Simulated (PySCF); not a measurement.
# TPSS/cc-pVDZ run of C2H5NO (N-methylformamide)

Aim: the vertical ionisation energy of C2H5NO (N-methylformamide) at TPSS/cc-pVDZ, from 2 runs. The job is set up through a Python script.

Program for the calculation: PySCF 2.14.0.

3 further runs of the same task are left out: 3 set aside as unsound or not needed.

### Step 1. The structure to begin with

C2H5NO has 9 atoms, charge 0, and is taken as a singlet. SMILES: `CNC=O`. The coordinates come from a PBE0-D4/def2-TZVP relaxation. This is one conformer, not always the lowest.

Bond lengths: C1–N2 1.441 Å, N2–C3 1.351 Å, C3–O4 1.209 Å, C1–H5 1.093 Å, C1–H6 1.093 Å, C1–H7 1.089 Å, N2–H8 1.005 Å, C3–H9 1.106 Å. Some angles: C1–N2–C3 122.9°, N2–C3–O4 125.5°, C1–N2–H8 119.4°, C3–N2–H8 117.6°, N2–C1–H5 111.3°, N2–C1–H6 111.3°, N2–C1–H7 107.5°, N2–C3–H9 112.0°, O4–C3–H9 122.5°, H5–C1–H6 108.9°.

### Step 2. The energy at TPSS/cc-pVDZ

calc.py reads:

```python
from pyscf import gto, dft

molecule = gto.Mole()
molecule.atom = '''
C       -0.320000       0.595900      -0.882400
N       -0.338700      -0.404500       0.154300
C        0.657300      -0.546900       1.055200
O        1.660900       0.125800       1.103700
H       -0.361800       0.139400      -1.874400
H       -1.155500       1.292800      -0.777800
H        0.613100       1.148900      -0.787900
H       -1.123200      -1.028900       0.223800
H        0.456500      -1.368700       1.768300
'''
molecule.charge = 0
molecule.basis = 'cc-pvdz'
molecule.verbose = 4
molecule.max_memory = 1860
molecule.build()

calc0 = dft.RKS(molecule, xc='tpss')
calc0.conv_tol = 1e-10
calc0.grids.level = 5
calc0.kernel()
if not calc0.converged:
    calc0 = calc0.newton().run(calc0.mo_coeff, calc0.mo_occ)

e_tot = calc0.e_tot
print('E(%s) = %.9f' % ('TPSS', e_tot))
```

Launch:

```sh
OMP_NUM_THREADS=1 python calc.py
```

Log:

```text
PySCF version 2.14.0

[INPUT] num. atoms = 9
[INPUT] num. electrons = 32
[INPUT] charge = 0
[INPUT] spin (= nelec alpha-beta = 2S) = 0
[INPUT] symmetry False subgroup None
[INPUT] Mole.unit = angstrom
[INPUT] Symbol           X                Y                Z      unit          X                Y                Z       unit  Magmom
[INPUT]  1 C     -0.320000000000   0.595900000000  -0.882400000000 AA   -0.604712359861   1.126087797628  -1.667494332316 Bohr   0.0
[INPUT]  2 N     -0.338700000000  -0.404500000000   0.154300000000 AA   -0.640050238390  -0.764394217387   0.291584741020 Bohr   0.0
[INPUT]  3 C      0.657300000000  -0.546900000000   1.055200000000 AA    1.242116981677  -1.033491217525   1.994039006641 Bohr   0.0
[INPUT]  4 O      1.660900000000   0.125800000000   1.103700000000 AA    3.138646120290   0.237727546470   2.085690723682 Bohr   0.0
[INPUT]  5 H     -0.361800000000   0.139400000000  -1.874400000000 AA   -0.683702911868   0.263427821764  -3.542102647885 Bohr   0.0
[INPUT]  6 H     -1.155500000000   1.292800000000  -0.777800000000 AA   -2.183578536935   2.443037933838  -1.469828979687 Bohr   0.0
[INPUT]  7 H      0.613100000000   1.148900000000  -0.787900000000 AA    1.158591086971   2.171106344513  -1.488915213545 Bohr   0.0
[INPUT]  8 H     -1.123200000000  -1.028900000000   0.223800000000 AA   -2.122540383111  -1.944339209565   0.422920706678 Bohr   0.0
[INPUT]  9 H      0.456500000000  -1.368700000000   1.768300000000 AA    0.862659975864  -2.586468146692   3.341602706068 Bohr   0.0

nuclear repulsion = 122.004319183092
number of shells = 35
number of NR pGTOs = 139
number of NR cGTOs = 81
basis = cc-pvdz
ecp = {}

******** <class 'pyscf.dft.rks.RKS'> ********
method = RKS
initial guess = minao
damping factor = 0
level_shift factor = 0
DIIS = <class 'pyscf.scf.diis.CDIIS'>
diis_start_cycle = 1
diis_space = 8
diis_damp = 0
SCF conv_tol = 1e-10
SCF conv_tol_grad = None
SCF max_cycles = 50
direct_scf = True
direct_scf_tol = 1e-13
XC library pyscf.dft.libxc version 7.0.0
    S. Lehtola, C. Steigemann, M. J.T. Oliveira, and M. A.L. Marques.,  SoftwareX 7, 1–5 (2018)
XC functionals = tpss
    J. Tao, J. P. Perdew, V. N. Staroverov, and G. E. Scuseria.,  Phys. Rev. Lett. 91, 146401 (2003)
    J. Tao, J. P. Perdew, V. N. Staroverov, and G. E. Scuseria.,  Phys. Rev. Lett. 91, 146401 (2003)
radial grids:
    Treutler-Ahlrichs [JCP 102, 346 (1995); DOI:10.1063/1.469408] (M4) radial grids

becke partition: Becke, JCP 88, 2547 (1988); DOI:10.1063/1.454033
pruning grids: <function nwchem_prune>
grids dens level: 5
symmetrized grids: False
atomic radii adjust function: <function treutler_atomic_radii_adjust>
small_rho_cutoff = 0
Set gradient conv threshold to 1e-05
Initial guess from minao.
tot grids = 288752
init E= -209.62857181003
  HOMO = -0.301184807760206  LUMO = -0.0692404768749562  gap/eV = 6.31153
cycle= 1 E= -209.083738218008  delta_E= 0.545  |g|= 0.882  |ddm|= 2.77
  HOMO = -0.0199144887574239  LUMO = 0.045473067875601  gap/eV = 1.77929
cycle= 2 E= -207.11511694896  delta_E= 1.97  |g|= 2.84  |ddm|= 5.19
  HOMO = -0.193465830434922  LUMO = 0.0157927055983254  gap/eV = 5.69421
cycle= 3 E= -209.218144252908  delta_E= -2.1  |g|= 0.319  |ddm|= 4.91
  HOMO = -0.205093591830616  LUMO = 0.00492669554681191  gap/eV = 5.71494
cycle= 4 E= -209.22676119533  delta_E= -0.00862  |g|= 0.283  |ddm|= 0.505
  HOMO = -0.202397062850225  LUMO = 0.00712768679645137  gap/eV = 5.70146
cycle= 5 E= -209.244609853493  delta_E= -0.0178  |g|= 0.0377  |ddm|= 0.208
  HOMO = -0.201999157338685  LUMO = 0.0097114638079252  gap/eV = 5.76094
cycle= 6 E= -209.244930582319  delta_E= -0.000321  |g|= 0.0132  |ddm|= 0.0358
  HOMO = -0.202840701798547  LUMO = 0.00900799408894226  gap/eV = 5.76470
cycle= 7 E= -209.244972441101  delta_E= -4.19e-05  |g|= 0.00271  |ddm|= 0.0114
  HOMO = -0.203151362068152  LUMO = 0.00883158539998563  gap/eV = 5.76835
cycle= 8 E= -209.244974078503  delta_E= -1.64e-06  |g|= 0.000388  |ddm|= 0.0027
  HOMO = -0.203108295868396  LUMO = 0.00889137571696308  gap/eV = 5.76880
cycle= 9 E= -209.244974107849  delta_E= -2.93e-08  |g|= 0.000178  |ddm|= 0.000484
  HOMO = -0.203138007422926  LUMO = 0.00885799240721941  gap/eV = 5.76870
cycle= 10 E= -209.244974115474  delta_E= -7.63e-09  |g|= 4.15e-05  |ddm|= 0.000198
  HOMO = -0.203133501713023  LUMO = 0.00886320855808931  gap/eV = 5.76872
cycle= 11 E= -209.24497411588  delta_E= -4.06e-10  |g|= 7.41e-06  |ddm|= 3.81e-05
  HOMO = -0.203134026357843  LUMO = 0.00886305093799145  gap/eV = 5.76873
cycle= 12 E= -209.244974115896  delta_E= -1.64e-11  |g|= 3.01e-07  |ddm|= 8.99e-06
  HOMO = -0.203134031519198  LUMO = 0.00886303037717973  gap/eV = 5.76873
Extra cycle  E= -209.244974115897  delta_E= -5.68e-13  |g|= 1.75e-07  |ddm|= 4.39e-07
converged SCF energy = -209.244974115897
E(TPSS) = -209.244974116
```

It took 40 s on 1 thread of Arm Neoverse V1, shared host; peak memory 0.45 GiB.

### Step 3. The doublet cation at the same level

job.py reads:

```python
from pyscf import gto, dft

mol = gto.Mole()
mol.atom = [
    ('C', (-0.320000, 0.595900, -0.882400)),
    ('N', (-0.338700, -0.404500, 0.154300)),
    ('C', (0.657300, -0.546900, 1.055200)),
    ('O', (1.660900, 0.125800, 1.103700)),
    ('H', (-0.361800, 0.139400, -1.874400)),
    ('H', (-1.155500, 1.292800, -0.777800)),
    ('H', (0.613100, 1.148900, -0.787900)),
    ('H', (-1.123200, -1.028900, 0.223800)),
    ('H', (0.456500, -1.368700, 1.768300)),
]
mol.max_memory = 1860
mol.basis = 'cc-pvdz'
mol.spin = 1
mol.charge = 1
mol.verbose = 4
mol.build()

myscf = dft.UKS(mol, xc='tpss')
myscf.grids.level = 5
myscf.conv_tol = 1e-10
myscf.kernel()
if not myscf.converged:
    myscf = myscf.newton().run(myscf.mo_coeff, myscf.mo_occ)

energy = myscf.e_tot
print('Final energy', energy)
```

Launch:

```sh
OMP_NUM_THREADS=1 python job.py
```

Log:

```text
PySCF version 2.14.0

[INPUT] num. atoms = 9
[INPUT] num. electrons = 31
[INPUT] charge = 1
[INPUT] spin (= nelec alpha-beta = 2S) = 1
[INPUT] symmetry False subgroup None
[INPUT] Mole.unit = angstrom
[INPUT] Symbol           X                Y                Z      unit          X                Y                Z       unit  Magmom
[INPUT]  1 C     -0.320000000000   0.595900000000  -0.882400000000 AA   -0.604712359861   1.126087797628  -1.667494332316 Bohr   0.0
[INPUT]  2 N     -0.338700000000  -0.404500000000   0.154300000000 AA   -0.640050238390  -0.764394217387   0.291584741020 Bohr   0.0
[INPUT]  3 C      0.657300000000  -0.546900000000   1.055200000000 AA    1.242116981677  -1.033491217525   1.994039006641 Bohr   0.0
[INPUT]  4 O      1.660900000000   0.125800000000   1.103700000000 AA    3.138646120290   0.237727546470   2.085690723682 Bohr   0.0
[INPUT]  5 H     -0.361800000000   0.139400000000  -1.874400000000 AA   -0.683702911868   0.263427821764  -3.542102647885 Bohr   0.0
[INPUT]  6 H     -1.155500000000   1.292800000000  -0.777800000000 AA   -2.183578536935   2.443037933838  -1.469828979687 Bohr   0.0
[INPUT]  7 H      0.613100000000   1.148900000000  -0.787900000000 AA    1.158591086971   2.171106344513  -1.488915213545 Bohr   0.0
[INPUT]  8 H     -1.123200000000  -1.028900000000   0.223800000000 AA   -2.122540383111  -1.944339209565   0.422920706678 Bohr   0.0
[INPUT]  9 H      0.456500000000  -1.368700000000   1.768300000000 AA    0.862659975864  -2.586468146692   3.341602706068 Bohr   0.0

nuclear repulsion = 122.004319183092
number of shells = 35
number of NR pGTOs = 139
number of NR cGTOs = 81
basis = cc-pvdz
ecp = {}

[... 35 lines left out ...]
WARN: HOMO -0.301184807760205 >= LUMO -0.301184807760207
[... 78 lines left out ...]
converged SCF energy = -208.90042486466  <S^2> = 0.76328697  2S+1 = 2.0132431
Final energy -208.90042486465978
```

Run time: 2.1 min. Hardware: 1 thread of Arm Neoverse V1, shared host; peak memory 0.49 GiB.

### Step 4. What came out

At TPSS/cc-pVDZ:

```
                                          quantity          value
                      singlet C2H5NO: total energy  -209.24497 Eh
                     singlet C2H5NO: dipole moment         3.66 D
                       singlet C2H5NO: HOMO energy       -5.53 eV
                       singlet C2H5NO: LUMO energy        0.24 eV
                     singlet C2H5NO: HOMO–LUMO gap        5.77 eV
                      doublet cation: total energy  -208.90042 Eh
doublet cation: HOMO energy (highest over α and β)      -13.40 eV
 doublet cation: LUMO energy (lowest over α and β)      -12.96 eV
                              doublet cation: ⟨S²⟩          0.763
vertical ionisation energy (to the doublet cation)       9.376 eV
```

The vertical ionisation energy comes to 9.38 eV (216 kcal/mol). −ε(HOMO) before ionisation, 5.53 eV, is 3.85 eV below this ionisation energy. Mulliken charges (singlet C2H5NO) run from -0.27 on O4 to +0.19 on C3; they depend strongly on the basis.
